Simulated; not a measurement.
# The cluster Si₂H₄: single points with varied inputs

How do the results and run time of the cluster Si₂H₄ respond when the settings are drawn wide?

Method: the settings change from run to run; program: unnamed code, Gaussian basis.

### 1 The molecule

An earlier PBE-D4 in a triple-zeta def2 set relaxation fixed the geometry.

6 atoms, charge 0, spin multiplicity 1.

Atoms are counted from 1 here; the program's logs count them from 0.

Bond lengths: Si1–Si2 2.174 Å, Si1–H4 1.493 Å, Si1–H6 1.493 Å, Si2–H3 1.493 Å, Si2–H5 1.493 Å. Angles: Si2–Si1–H4 118.7°, Si2–Si1–H6 118.7°, H4–Si1–H6 112.3°, Si1–Si2–H3 118.7°, Si1–Si2–H5 118.7°, H3–Si2–H5 112.3°.

Geometry (Å):

```
Si    0.02796   -0.28958   -1.04727
Si   -0.02824    0.28950    1.04710
H     0.72224   -0.53633    2.03947
H    -0.72165    0.53707   -2.03964
H    -1.30286    0.82922    1.60753
H     1.30255   -0.82986   -1.60720
```

### 2 wB97/aug-cc-pVDZ

Set apart from the defaults: multiplicity 3, restricted open-shell orbitals, atoms shaken by 0.15 Å, density fitting with def2-universal-jkfit.

in.yaml reads:

```yaml
crystal:
  periodic: [false, false, false]
  atoms:
    - {symbol: Si, position_ang: [0.355975, -0.002132, -0.847301]}
    - {symbol: Si, position_ang: [0.124052, 0.374503, 1.196535]}
    - {symbol: H, position_ang: [0.948925, -0.668755, 2.079574]}
    - {symbol: H, position_ang: [-0.706924, 0.682923, -1.922674]}
    - {symbol: H, position_ang: [-1.189916, 0.734068, 1.783440]}
    - {symbol: H, position_ang: [1.311542, -0.682125, -1.653963]}
basis:
  gaussian: {orbitals: aug-cc-pVDZ, fitting: {mean_field: def2-universal-jkfit}}
magnetization: {spin_polarized: false, initial_magnetization: 2}
hamiltonian: {xc: {name: wB97}}
scf: {omitted_lower_state_checks: [starts]}
output: {forces: true}
```

Command:

```console
$ dft run in.yaml --threads 4 --pin off --events-out ev --progress --plain --max-ram 3916MiB
```

What it wrote, shortened:

```text
Functional definition: wB97
  name "wB97"
  cite "Chai & Head-Gordon, J. Chem. Phys. 128, 084106 (2008) doi:10.1063/1.2834918"
  cite "Becke, J. Chem. Phys. 107, 8554 (1997) doi:10.1063/1.475007"
[...]
  # The coefficients of nought are those of the uniform gas.
[...]
      + integral(e_c_pw_opposite_spin*poly(b97_u_opposite, 1, cos1, cos2, cos3, cos4))
[...]
328 factors; integrals over basis functions are off by at most 4.3e-1 eV
328 factors; integrals over basis functions are off by at most 2.7e-3 eV
[...]
mean field -15815.14328777 eV, -581.1957959365 hartree, gradient 6.4e-5 eV, S^2 2.000000; 0 other end points of the search recorded, 0 dependent functions left out
[...]
reference -15815.14328534 eV, -581.1957958471 hartree; 17, 15 occupied and 73, 75 virtual orbitals, 328 factors
Total energy: -15815.14328534 eV, -581.1957958471 hartree
Atom 0 at     0.355975    -0.002132    -0.847301 Å, force    -2.146598     1.003715    -5.800434 eV/Å
Atom 1 at     0.124052     0.374503     1.196535 Å, force     1.175404     0.294357     5.368250 eV/Å
Atom 2 at     0.948925    -0.668755     2.079574 Å, force    -0.918257     0.795806    -0.775468 eV/Å
Atom 3 at    -0.706924     0.682923    -1.922674 Å, force     1.241400    -0.842642     1.606413 eV/Å
Atom 4 at    -1.189916     0.734068     1.783440 Å, force    -0.379315    -0.329325    -0.138504 eV/Å
Atom 5 at     1.311542    -0.682125    -1.653963 Å, force     1.027365    -0.921910    -0.260258 eV/Å
Dipole moment:     0.005494    -0.061578     0.034460 e Å
Checks for a lower state left out: starts
```

It took 2.9 s on 4 threads of Arm Neoverse V1, shared host.

Largest force 6.266 eV/Å, dipole 0.34 D.

### 3 HSE06/6-31G

This run has charge +1, multiplicity 2, coordinates scaled by 0.96, D3(BJ) with three-body dispersion.

in.yaml reads:

```yaml
crystal:
  periodic: [false, false, false]
  atoms:
    - {symbol: Si, position_ang: [0.026838, -0.277999, -1.005380]}
    - {symbol: Si, position_ang: [-0.027112, 0.277919, 1.005218]}
    - {symbol: H, position_ang: [0.693348, -0.514879, 1.957891]}
    - {symbol: H, position_ang: [-0.692781, 0.515589, -1.958051]}
    - {symbol: H, position_ang: [-1.250750, 0.796048, 1.543231]}
    - {symbol: H, position_ang: [1.250447, -0.796669, -1.542908]}
basis:
  gaussian: {orbitals: 6-31G}
total_charge: 1
magnetization: {spin_polarized: true, initial_magnetization: 1}
hamiltonian: {xc: {name: HSE06}, dispersion: d3bjatm}
scf: {omitted_lower_state_checks: [starts]}
output: {forces: true}
```

Launched as before.

What it wrote, shortened:

```text
Functional definition: HSE06
  name "HSE06"
  cite "Heyd, Scuseria & Ernzerhof, J. Chem. Phys. 118, 8207 (2003) doi:10.1063/1.1564060"
  cite "Krukau, Vydrov, Izmaylov & Scuseria, J. Chem. Phys. 125, 224106 (2006) doi:10.1063/1.2404663"
  cite "Heyd & Scuseria, J. Chem. Phys. 120, 7274 (2004) doi:10.1063/1.1668634"
  cite "Ernzerhof & Perdew, J. Chem. Phys. 109, 3313 (1998) doi:10.1063/1.476928"
  cite "Perdew, Burke & Ernzerhof, Phys. Rev. Lett. 77, 3865 (1996) doi:10.1103/PhysRevLett.77.3865"
  parent pbe
[...]
  # The whole range is PBE's own exchange, as in plane waves. The composition of these papers is wPBEh.
[...]
408 factors; integrals over basis functions are off by at most 1.7e-4 eV
85 factors; integrals over basis functions are off by at most 4.7e-7 eV
[...]
mean field -15800.50555757 eV, -580.6578692732 hartree, gradient 2.0e-5 eV, S^2 0.752953; 0 other end points of the search recorded, 0 dependent functions left out
[...]
reference -15800.50559582 eV, -580.6578706792 hartree; 16, 15 occupied and 18, 19 virtual orbitals, 408 factors
Total energy: -15800.59593019 eV, -580.6611904059 hartree
Atom 0 at     0.026838    -0.277999    -1.005380 Å, force     0.345660    -0.346926    -2.717088 eV/Å
Atom 1 at    -0.027112     0.277919     1.005218 Å, force    -0.346096     0.347208     2.717533 eV/Å
Atom 2 at     0.693348    -0.514879     1.957891 Å, force     0.902028    -0.455222     0.773060 eV/Å
Atom 3 at    -0.692781     0.515589    -1.958051 Å, force    -0.901498     0.455278    -0.773311 eV/Å
Atom 4 at    -1.250750     0.796048     1.543231 Å, force    -0.929189     0.780105     0.382428 eV/Å
Atom 5 at     1.250447    -0.796669    -1.542908 Å, force     0.929095    -0.780444    -0.382622 eV/Å
Dipole moment:    -0.000078     0.000021     0.000005 e Å
Checks for a lower state left out: starts
```

It took 0.7 s on 4 threads of Arm Neoverse V1, shared host.

Largest force 2.761 eV/Å, ⟨S²⟩ 0.753.

### 4 r2SCANh/def2-SVP

in.yaml reads:

```yaml
crystal:
  periodic: [false, false, false]
  atoms:
    - {symbol: Si, position_ang: [0.027956, -0.289582, -1.047271]}
    - {symbol: Si, position_ang: [-0.028242, 0.289499, 1.047102]}
    - {symbol: H, position_ang: [0.722238, -0.536333, 2.039470]}
    - {symbol: H, position_ang: [-0.721647, 0.537072, -2.039637]}
    - {symbol: H, position_ang: [-1.302864, 0.829217, 1.607532]}
    - {symbol: H, position_ang: [1.302549, -0.829864, -1.607196]}
basis:
  gaussian: {orbitals: def2-SVP}
hamiltonian: {xc: {name: r2SCANh}}
scf: {omitted_lower_state_checks: [starts]}
output: {forces: true}
```

Same command.

What it wrote, shortened:

```text
Functional definition: r2SCANh
  name "r2SCANh"
  cite "Bursch, Neugebauer, Ehlert & Grimme, J. Chem. Phys. 156, 134105 (2022) doi:10.1063/5.0086040"
  cite "Furness, Kaplan, Ning, Perdew & Sun, J. Phys. Chem. Lett. 11, 8208 (2020) doi:10.1021/acs.jpclett.0c02405"
  cite "Furness, Kaplan, Ning, Perdew & Sun, J. Phys. Chem. Lett. 11, 9248 (2020) doi:10.1021/acs.jpclett.0c03077"
  parent r2scan
[...]
544 factors; integrals over basis functions are off by at most 8.3e-4 eV
[...]
mean field -15811.77512918 eV, -581.0720183911 hartree, gradient 1.7e-5 eV, S^2 0.000000; 0 other end points of the search recorded, 0 dependent functions left out
[...]
reference -15811.77513741 eV, -581.0720186935 hartree; 16, 16 occupied and 40, 40 virtual orbitals, 544 factors
Total energy: -15811.77513741 eV, -581.0720186935 hartree
Atom 0 at     0.027956    -0.289582    -1.047271 Å, force     0.080578     0.146563     0.086594 eV/Å
Atom 1 at    -0.028242     0.289499     1.047102 Å, force    -0.080474    -0.146138    -0.086080 eV/Å
Atom 2 at     0.722238    -0.536333     2.039470 Å, force    -0.026345     0.069405    -0.053539 eV/Å
Atom 3 at    -0.721647     0.537072    -2.039637 Å, force     0.025854    -0.070483     0.053514 eV/Å
Atom 4 at    -1.302864     0.829217     1.607532 Å, force     0.086970    -0.005868    -0.029523 eV/Å
Atom 5 at     1.302549    -0.829864    -1.607196 Å, force    -0.086583     0.006521     0.029034 eV/Å
Dipole moment:    -0.000035     0.000047     0.000029 e Å
Checks for a lower state left out: starts
```

It took 0.85 s on 4 threads of Arm Neoverse V1, shared host.

Largest force 0.188 eV/Å, dipole 0.00 D.

### 5 r2SCAN50/aug-cc-pVDZ

Set apart from the defaults: charge +1, multiplicity 2, restricted open-shell orbitals, coordinates scaled by 0.92.

in.yaml reads:

```yaml
crystal:
  periodic: [false, false, false]
  atoms:
    - {symbol: Si, position_ang: [0.025720, -0.266416, -0.963490]}
    - {symbol: Si, position_ang: [-0.025982, 0.266339, 0.963334]}
    - {symbol: H, position_ang: [0.664459, -0.493426, 1.876313]}
    - {symbol: H, position_ang: [-0.663915, 0.494106, -1.876466]}
    - {symbol: H, position_ang: [-1.198635, 0.762880, 1.478930]}
    - {symbol: H, position_ang: [1.198345, -0.763475, -1.478621]}
basis:
  gaussian: {orbitals: aug-cc-pVDZ}
total_charge: 1
magnetization: {spin_polarized: false, initial_magnetization: 1}
hamiltonian: {xc: {name: r2SCAN50}}
scf: {omitted_lower_state_checks: [starts]}
```

The command is unchanged.

What it wrote, shortened:

```text
Functional definition: r2SCAN50
  name "r2SCAN50"
  cite "Bursch, Neugebauer, Ehlert & Grimme, J. Chem. Phys. 156, 134105 (2022) doi:10.1063/5.0086040"
  cite "Furness, Kaplan, Ning, Perdew & Sun, J. Phys. Chem. Lett. 11, 8208 (2020) doi:10.1021/acs.jpclett.0c02405"
  cite "Furness, Kaplan, Ning, Perdew & Sun, J. Phys. Chem. Lett. 11, 9248 (2020) doi:10.1021/acs.jpclett.0c03077"
  parent r2scan
[...]
1030 factors; their error is unknown
[...]
mean field -15807.19786426 eV, -580.9038070080 hartree, gradient 4.2e-5 eV, S^2 0.750000; 0 other end points of the search recorded, 0 dependent functions left out
reference -15807.19787181 eV, -580.9038072853 hartree; 16, 15 occupied and 74, 75 virtual orbitals, 1030 factors
Total energy: -15807.19787181 eV, -580.9038072853 hartree
Checks for a lower state left out: starts
```

It took 1.9 s on 4 threads of Arm Neoverse V1, shared host.

### 6 The runs in one table

| level | charge | multiplicity | geometry | functions | energy (eV) | time |
| --- | --- | --- | --- | --- | --- | --- |
| wB97/aug-cc-pVDZ | 0 | 3 | shaken | 90 | -15815.143 | 2.9 s |
| HSE06/6-31G | 1 | 2 | scaled | 34 | -15800.596 | 0.7 s |
| r2SCANh/def2-SVP | 0 | 1 | relaxed | 56 | -15811.775 | 0.85 s |
| r2SCAN50/aug-cc-pVDZ | 1 | 2 | scaled | 90 | -15807.198 | 1.9 s |

### 7 What came out

| quantity | value |
| --- | --- |
| runs | 4 |
| quickest | HSE06/6-31G, 0.7 s |
| slowest | wB97/aug-cc-pVDZ, 2.9 s |

What this shows: The runs differ in state or geometry as well as level, so their energies can't be set against each other. Run time spans a factor of 4, from HSE06/6-31G to wB97/aug-cc-pVDZ. The jobs differ in tasks and options as well as level. At the PBE-D4/def2-TZVP geometry and in the same state, the sound runs without point charges leave forces up to 0.19 eV/Å (r2SCANh/def2-SVP).
